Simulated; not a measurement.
Problem. WSe2 in space group P6_3/mmc (No. 194; W on 2c, Se on 4f) is relaxed with r²SCAN+D4 (plane waves, PAW). What lattice parameters of the conventional cell result?

Solution. a = 3.303 Å, c = 13.226 Å.

Problem. Give the free coordinates with the occupied sites.

Solution. In one choice of origin and axes:

```json
[
 {"atom": "W", "site": "2c", "symmetry": "-6m2", "x": "0.3333", "y": "0.6667", "z": "0.2500"},
 {"atom": "Se", "site": "4f", "symmetry": "3m.", "x": "0.6667", "y": "0.3333", "z": "0.1242"}
]
```

Problem. Is it a metal or does it have a gap at this level?

Solution. A gap of 1.17 eV, indirect.

Measured, for comparison: gap (eV) 1.20 [bulk 2H; room temperature; as given in Carlos M. O. Bastos, Rafael Besse, Juarez L. F. Da Silva et al., Physical Review Materials (2019), arXiv:1903.08112] against 1.17; a (Å) 3.282 [room temperature; 300 K; as given in arXiv:1605.07067] against 3.303; c (Å) 12.960 [room temperature; 300 K; as given in arXiv:1605.07067] against 13.226. The calculation is for a static lattice.

The r²SCAN+D4 relaxation kept the symmetry of its start; phonons on a q-mesh show no instability. The run is not spin-polarised. Spin–orbit coupling is left out.

Potentials: the later of the program's two PAW sets.
